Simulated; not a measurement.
Q: Te (trigonal Se type, P3_121) is relaxed with plane-wave PAW r²SCAN. What lattice parameters of the conventional cell result?

A: a = 4.625 Å, c = 5.904 Å.

Q: Give the free coordinates with the occupied sites.

A: In one choice of origin and axes:

| atom | site | symmetry | x | y | z |
|---|---|---|---|---|---|
| Te | 3a | .2. | 0.7467 | 0.7467 | 0.0000 |

Q: Is it a metal or does it have a gap at this level?

A: A gap of 0.54 eV, indirect.

Measured, for comparison: gap (eV) 0.33 [compiled measured gap; temperature not stated; as given in Manish Kothakonda, Aaron D. Kaplan, Eric B. Isaacs et al., ACS Materials Au (2022), arXiv:2208.02841] against 0.54 (no spin–orbit coupling). The calculation is for a static lattice.

The r²SCAN relaxation kept the symmetry of its start. A crystal of weakly bound chains computed without a dispersion correction: the cell and the soft elastic constants depend strongly on that. Spin–orbit coupling is left out wherever it is not named.

Potentials: the earlier of the program's two PAW sets. The files were generated under PBE; for other functionals the program regenerates the frozen cores, and for LDA and PBEsol the local potential too.
